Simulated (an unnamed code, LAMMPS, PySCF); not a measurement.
## How well does each level of theory give the lattice constant a of cubic BN?

Reference value: 3.593 Å (measured, corrected for zero-point motion; as tabulated in Goldzak et al. (2022), arXiv:2208.04865).

Question: What do ExTeP BN.extep, PBE, HSE06, Hartree–Fock, CCSD(T) give, and how far is each from the reference?

Answer: 
```
level (code)                value (Å)  error (%)
-----------------------  ------------  ---------
ExTeP BN.extep (LAMMPS)         3.557      -1.00
PBE (unnamed code)                    3.625      +0.89
HSE06 (unnamed code)                  3.596      +0.08
Hartree–Fock (unnamed code)           3.599      +0.17
CCSD(T) (PySCF)          3.602 ± 0.02      +0.25
```

Once the reference is moved by up to 0.11 % (a margin picked here for doubts on the reference and the settings) and values within 0.10 % count as equal, the nearest by central values can be HSE06 (+0.08 %) or Hartree–Fock (+0.17 %). CCSD(T) (+0.25 %) can be the nearest too, since its bar of ± 0.02 Å takes in the reference. By the same margin the farthest can be ExTeP BN.extep (-1.00 %) or PBE (+0.89 %). Within 2 %: ExTeP BN.extep, PBE, HSE06, Hartree–Fock, CCSD(T).

A ± on a computed value is a rough bar: the spread of its extrapolation, a floor set from checks against published values, or a statistical error. Cutoffs and k meshes differ between the levels. The unnamed code's density-functional and Hartree–Fock values are scalar-relativistic unless marked +SOC, with PAW data made under PBE.

Empirical potentials (ExTeP BN.extep) are fitted to chosen data: where that held the value shown, agreement is built in, and what lay outside the fit can be far off.

Differences are worked out from the printed values.

The unnamed code is an electronic-structure program.
